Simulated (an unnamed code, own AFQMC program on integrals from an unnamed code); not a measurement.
# CHAlB (doublet): AFQMC on the coupled-cluster ladder, cc-pVDZ, part 2 of 2

unnamed code, Gaussian basis, and an in-house AFQMC program on its integrals; all values are calculated; cc-pVDZ, frozen cores. The steps go on from the part before.

### Step 12. Phaseless AFQMC, single-determinant trial on UHF

It reads the integrals that the CCSD(T) run on this determinant wrote.

On the command line:

```sh
$ afqmc ham --method phaseless --trial hf --walkers 120 --populations 1 --least-time 40 --time-step 0.005 --steps-per-block 20 --equilibration-blocks 112 --max-blocks 600 --target-error 0.0012000000000000001 --factor-cut 1e-05 --start spin_pure --seed 6233 --taylor-order 6
```

Standard output:

```text
orbitals 44  electrons 6 5  factors 357 of 491
reference energy -304.91156934 Eh
CCSD correlation -0.26598074 Eh in 22 cycles, weight of the determinant in the CISD state 0.7297
energy of the start -304.917799 Eh
 block  time / (1/Eh)  mean weight  energy / Eh
     1     0.100  0.9999  -304.965951
     2     0.200  1.0030  -305.000775
     3     0.300  1.0021  -305.039905
     4     0.400  1.0029  -305.051705
     5     0.500  1.0013  -305.066197
     6     0.600  1.0011  -305.091628
     7     0.700  1.0005  -305.098578
     8     0.800  1.0017  -305.119011
     9     0.900  0.9985  -305.119708
    10     1.000  0.9987  -305.130486
    18     1.800  1.0009  -305.234971
    35     3.500  0.9997  -305.207039
    52     5.200  0.9993  -305.186794
    69     6.900  1.0012  -305.194898
    86     8.600  1.0008  -305.241900
   103    10.300  1.0003  -305.213959
   120    12.000  1.0008  -305.200928
   137    13.700  0.9982  -305.197096
   154    15.400  0.9985  -305.182751
   171    17.100  1.0013  -305.162594
   188    18.800  1.0005  -305.193345
   205    20.500  0.9981  -305.177789
   222    22.200  0.9999  -305.183960
   239    23.900  0.9992  -305.222255
   256    25.600  0.9986  -305.236445
   273    27.300  1.0004  -305.194289
   290    29.000  0.9992  -305.236706
   307    30.700  1.0004  -305.195703
   324    32.400  0.9981  -305.179508
   341    34.100  0.9996  -305.218705
   358    35.800  1.0010  -305.198749
   375    37.500  1.0027  -305.214944
   392    39.200  0.9996  -305.147108
   409    40.900  0.9984  -305.174152
   426    42.600  1.0008  -305.186354
   443    44.300  1.0015  -305.190306
   460    46.000  1.0006  -305.246892
   477    47.700  1.0012  -305.184192
   494    49.400  1.0020  -305.206294
   511    51.100  0.9981  -305.195440
   528    52.800  1.0008  -305.182483
   545    54.500  0.9984  -305.198650
   562    56.200  0.9996  -305.187302
   579    57.900  0.9994  -305.175921
   596    59.600  1.0009  -305.219575
   613    61.300  0.9969  -305.213501
   630    63.000  0.9997  -305.181949
   647    64.700  0.9992  -305.194885
   664    66.400  1.0007  -305.208376
   681    68.100  1.0006  -305.194935
   698    69.800  1.0006  -305.168694
blocks merged  error / Eh  count
     1  0.000917  600
     2  0.001218  300
     4  0.001612  150
     8  0.002050  75
    16  0.002546  37
    32  0.003054  18
    64  0.003060  9
energy -305.194152 +/- 0.003054 Eh
```

Energy -8304.7559 ± 0.0831 eV. Caveats: constraint bias not in the error; error above the target.

### Step 13. CCSD(T) on ROHF

Contents of in.yaml:

```yaml
crystal:
  periodic: [false, false, false]
  atoms:
    - {symbol: Al, position_ang: [0.000000, 0.016173, 0.919434]}
    - {symbol: C, position_ang: [0.000000, 0.565027, -0.875065]}
    - {symbol: B, position_ang: [0.000000, -0.810360, -1.194541]}
    - {symbol: H, position_ang: [0.000000, 1.525932, -1.372524]}
basis:
  gaussian: {orbitals: cc-pVDZ}
magnetization: {spin_polarized: false, initial_magnetization: 1}
correlation: {method: ccsd_t, electrons: outside_noble_gas, hamiltonian_folder: ham}
```

On the command line:

```sh
$ dft run in.yaml --threads 1 --pin off --events-out ev --progress --plain --max-ram 1843MiB
```

Standard output, cut to the lines that bear on the results:

```text
Functional definition: HF
  name "HF"
  cite "Fock, Z. Phys. 61, 126 (1930) doi:10.1007/BF01340294"
  parent pbe
[...]
491 factors; integrals over basis functions are off by at most 1.3e-3 eV
[...]
mean field -8296.70084222 eV, -304.8981322457 hartree, gradient 2.1e-6 eV, S^2 0.750000; 10 other end points of the search recorded, 0 dependent functions left out
[...]
determinant -8296.70084222 eV, -304.8981322457 hartree, with singles and doubles -8304.29399666 eV, -305.1771755245 hartree
determinant -8296.52252569 eV, -304.8915792342 hartree, with singles and doubles -8304.23338012 eV, -305.1749479080 hartree
determinant -8296.45682540 eV, -304.8891647929 hartree, with singles and doubles -8304.29956483 eV, -305.1773801511 hartree
determinant -8295.61047406 eV, -304.8580619549 hartree, with singles and doubles -8302.65081685 eV, -305.1167897804 hartree
determinant -8294.02663674 eV, -304.7998570069 hartree, with singles and doubles -8302.46603970 eV, -305.1099993452 hartree
determinant -8296.70084222 eV, -304.8981322457 hartree, with singles and doubles -8304.33596686 eV, -305.1787179010 hartree
determinant -8296.52252569 eV, -304.8915792342 hartree, with singles and doubles -8304.26384289 eV, -305.1760673941 hartree
determinant -8296.45682540 eV, -304.8891647929 hartree, with singles and doubles -8304.30552069 eV, -305.1775990247 hartree
7 core orbitals not correlated: weight in the atoms' cores, before any rotation towards them, 1.000 or more for the frozen orbitals, at most 0.000 for the correlated occupied ones
reference -8296.45682539 eV, -304.8891647929 hartree; 6, 5 occupied and 38, 39 virtual orbitals, 491 factors
second order -7.11706802 eV of doubles, -0.12434840 eV of singles
cycle   1  -7.41982335 eV  change   -1.9e-1 eV  update   1.0e-1
[...]
cycle  15  -7.84869365 eV  change    4.8e-7 eV  update   1.2e-5
perturbative correction -0.49369116 eV, -0.0181428155 hartree
WARN: these amplitudes may be one of several solutions (largest doubles amplitude 0.09, level shift 0.07 eV)
Total energy: -8304.79921021 eV, -305.1957417801 hartree
```

Wall time 7.5 s (1 thread of Arm Neoverse V2, shared host); peak memory 0.33 GiB.

From the report: correlation -8.3424 eV; T1 0.043; largest double amplitude 0.09. The report flags that the cluster equations may have other roots.

This run also writes the integrals to the folder ham.

### Step 14. CCSDT(Q) on ROHF

in.yaml, as its differences from that of step 13:

```diff
@@ -10,2 +10,2 @@
 magnetization: {spin_polarized: false, initial_magnetization: 1}
-correlation: {method: ccsd_t, electrons: outside_noble_gas, hamiltonian_folder: ham}
+correlation: {method: ccsdt_q, electrons: outside_noble_gas}
```

Same command.

Standard output, cut to the lines that bear on the results:

```text
Functional definition: HF
  name "HF"
  cite "Fock, Z. Phys. 61, 126 (1930) doi:10.1007/BF01340294"
  parent pbe
[...]
970 factors; integrals over basis functions are off by at most 2.0e-7 eV
[...]
mean field -8296.70089941 eV, -304.8981343474 hartree, gradient 1.9e-6 eV, S^2 0.750000; 10 other end points of the search recorded, 0 dependent functions left out
[...]
determinant -8296.70089941 eV, -304.8981343474 hartree, with singles and doubles -8304.29405806 eV, -305.1771777809 hartree
determinant -8296.52258281 eV, -304.8915813332 hartree, with singles and doubles -8304.23343756 eV, -305.1749500188 hartree
determinant -8296.45688209 eV, -304.8891668763 hartree, with singles and doubles -8304.29962401 eV, -305.1773823259 hartree
determinant -8295.61052772 eV, -304.8580639270 hartree, with singles and doubles -8302.65087812 eV, -305.1167920320 hartree
determinant -8294.02669393 eV, -304.7998591088 hartree, with singles and doubles -8302.46609723 eV, -305.1100014596 hartree
determinant -8296.70089941 eV, -304.8981343474 hartree, with singles and doubles -8304.33602701 eV, -305.1787201116 hartree
determinant -8296.52258281 eV, -304.8915813332 hartree, with singles and doubles -8304.26390096 eV, -305.1760695281 hartree
determinant -8296.45688209 eV, -304.8891668763 hartree, with singles and doubles -8304.30557915 eV, -305.1776011733 hartree
7 core orbitals not correlated: weight in the atoms' cores, before any rotation towards them, 1.000 or more for the frozen orbitals, at most 0.000 for the correlated occupied ones
reference -8296.45688209 eV, -304.8891668763 hartree; 6, 5 occupied and 38, 39 virtual orbitals, 970 factors
second order -7.11709133 eV of doubles, -0.12434890 eV of singles
cycle   1  -7.41982405 eV  change   -1.9e-1 eV  update   1.2e-1
[...]
cycle  24  -8.36725515 eV  change   -1.4e-7 eV  update   6.7e-7
perturbative correction -0.05087452 eV, -0.0018696041 hartree
WARN: these amplitudes may be one of several solutions (largest doubles amplitude 0.11, level shift 0.07 eV)
Total energy: -8304.87501176 eV, -305.1985274357 hartree
```

It took 45 s on 1 thread of Arm Neoverse V2, shared host; peak memory 0.57 GiB.

From the report: correlation -8.4181 eV; T1 0.047; largest double amplitude 0.11. The report flags that the cluster equations may have other roots.

### Step 15. Phaseless AFQMC, single-determinant trial on ROHF

It reads the integrals that the CCSD(T) run on this determinant wrote.

On the command line:

```sh
$ afqmc ham --method phaseless --trial hf --walkers 120 --populations 1 --least-time 40 --time-step 0.005 --steps-per-block 20 --equilibration-blocks 112 --max-blocks 600 --target-error 0.0012000000000000001 --factor-cut 1e-05 --start spin_pure --seed 6233 --taylor-order 6
```

Standard output:

```text
orbitals 44  electrons 6 5  factors 357 of 491
reference energy -304.88916479 Eh
CCSD correlation -0.28843404 Eh in 17 cycles, weight of the determinant in the CISD state 0.8020
energy of the start -304.889165 Eh
 block  time / (1/Eh)  mean weight  energy / Eh
     1     0.100  1.0001  -304.940035
     2     0.200  1.0032  -304.975803
     3     0.300  1.0021  -305.017558
     4     0.400  1.0032  -305.031099
     5     0.500  1.0015  -305.048375
     6     0.600  1.0015  -305.077912
     7     0.700  1.0003  -305.084339
     8     0.800  1.0014  -305.100421
     9     0.900  0.9985  -305.097866
    10     1.000  0.9986  -305.114352
    18     1.800  1.0008  -305.196905
    35     3.500  0.9995  -305.183443
    52     5.200  0.9996  -305.199535
    69     6.900  1.0015  -305.206601
    86     8.600  1.0001  -305.210144
   103    10.300  1.0009  -305.204192
   120    12.000  0.9999  -305.182181
   137    13.700  0.9974  -305.157960
   154    15.400  0.9997  -305.160393
   171    17.100  1.0011  -305.153220
   188    18.800  0.9997  -305.190993
   205    20.500  0.9982  -305.188549
   222    22.200  0.9998  -305.190208
   239    23.900  0.9993  -305.229857
   256    25.600  0.9990  -305.213707
   273    27.300  0.9995  -305.189076
   290    29.000  0.9993  -305.191363
   307    30.700  1.0012  -305.194244
   324    32.400  0.9979  -305.224084
   341    34.100  0.9998  -305.240777
   358    35.800  1.0007  -305.191640
   375    37.500  1.0020  -305.196180
   392    39.200  0.9995  -305.170851
   409    40.900  0.9988  -305.164256
   426    42.600  1.0008  -305.162483
   443    44.300  1.0002  -305.163208
   460    46.000  1.0002  -305.200360
   477    47.700  1.0021  -305.245243
   494    49.400  1.0014  -305.191771
   511    51.100  0.9987  -305.184339
   528    52.800  1.0000  -305.179755
   545    54.500  1.0006  -305.193724
   562    56.200  0.9994  -305.184734
   579    57.900  0.9997  -305.191542
   596    59.600  1.0002  -305.177738
   613    61.300  0.9976  -305.185648
   630    63.000  0.9996  -305.160626
   647    64.700  0.9985  -305.202990
   664    66.400  1.0000  -305.202159
   681    68.100  1.0002  -305.226503
   698    69.800  1.0013  -305.173490
blocks merged  error / Eh  count
     1  0.001026  600
     2  0.001386  300
     4  0.001809  150
     8  0.002348  75
    16  0.002917  37
    32  0.003501  18
    64  0.003454  9
energy -305.194142 +/- 0.003501 Eh
```

Energy -8304.7557 ± 0.0953 eV. Caveats: constraint bias not in the error; error above the target; other roots.

### Step 16. Free-projection AFQMC, CISD trial on ROHF

It reads the integrals that the CCSD(T) run on this determinant wrote.

On the command line:

```sh
$ afqmc ham --method free --trial cisd --walkers 60 --time-step 0.03 --max-blocks 80 --target-error 0.0004 --factor-cut 1e-05 --seed 2942 --times 0,0.21,0.42,0.81,1.2,1.8,2.4,3 --taylor-order 8
```

Standard output:

```text
orbitals 44  electrons 6 5  factors 357 of 491
reference energy -304.88916479 Eh
CCSD correlation -0.28843404 Eh in 17 cycles, weight of the determinant in the CISD state 0.8020
repeat  energy at the last time / Eh  error
    10  -305.193430  0.002073
    20  -305.192111  0.001398
    30  -305.193483  0.001148
    40  -305.194833  0.001175
    50  -305.195922  0.001092
    60  -305.196079  0.000971
    70  -305.196289  0.000930
    80  -305.195742  0.000881
time / (1/Eh)  energy / Eh  error  mean overlap
  0.00  -305.178287  0.000464  1.2474
  0.21  -305.184732  0.000383  1.2477
  0.42  -305.188273  0.000381  1.2557
  0.81  -305.192342  0.000483  1.2548
  1.20  -305.193511  0.000601  1.2722
  1.80  -305.194556  0.000760  1.2966
  2.40  -305.195656  0.000841  1.3339
  3.00  -305.195742  0.000881  1.3823
energy -305.195742 +/- 0.000881 Eh
```

Energy -8304.7992 ± 0.0240 eV. Caveats: remainder of the start not in the error; error above the target; other roots.

### Step 17. AFQMC on the ladder

On the UHF determinant, counted from CCSDT(Q) (a yardstick, not exact):

```tsv
level	energy (eV)	from CCSDT(Q) (meV)	statistical error (meV)
HF	-8297.0665	+7817.7	
MP2	-8303.3030	+1581.2	
CCSD	-8304.3042	+579.9	
CCSD(T)	-8304.7467	+137.4	
CCSDT(Q)	-8304.8841	0.0	
Phaseless AFQMC, CISD trial, step 0.005, 60 walkers	-8304.7762	+107.9	29.1
Phaseless AFQMC, single-determinant trial, step 0.005, 120 walkers	-8304.7559	+128.2	83.1
```

On the ROHF determinant, counted from CCSDT(Q) (a yardstick, not exact):

```tsv
level	energy (eV)	from CCSDT(Q) (meV)	statistical error (meV)
HF	-8296.4568	+8418.2	
MP2	-8303.6982	+1176.8	
CCSD	-8304.3055	+569.5	
CCSD(T)	-8304.7992	+75.8	
CCSDT(Q)	-8304.8750	0.0	
Phaseless AFQMC, single-determinant trial, step 0.005, 120 walkers	-8304.7557	+119.3	95.3
Free-projection AFQMC, CISD trial, step 0.03, 60 walkers	-8304.7992	+75.8	24.0
```

The functionals' totals stand on their own zeros and serve differences with other points: PBE -8316.004 eV; r2SCAN -8320.331 eV; PBE0 -8316.715 eV; B3LYP -8322.787 eV; wB97M-V -8321.000 eV; B2PLYP -8316.937 eV.

### Step 18. Summary of results

The summary covers parts 1 to 2.

```
                                                       quantity              value
                                   CCSD(T) on UHF from CCSDT(Q)         +137.4 meV
               Phaseless AFQMC, CISD trial on UHF from CCSDT(Q)  +107.9 ± 29.1 meV
 Phaseless AFQMC, single-determinant trial on UHF from CCSDT(Q)  +128.2 ± 83.1 meV
                                  CCSD(T) on ROHF from CCSDT(Q)          +75.8 meV
Phaseless AFQMC, single-determinant trial on ROHF from CCSDT(Q)  +119.3 ± 95.3 meV
        Free-projection AFQMC, CISD trial on ROHF from CCSDT(Q)   +75.8 ± 24.0 meV
```

What this shows: On UHF the phaseless walk with the CISD trial lies +107.9 meV from CCSDT(Q), 4 times its error bar. Error bars are statistical and leave out the constraint, the time step and what remains of the start.
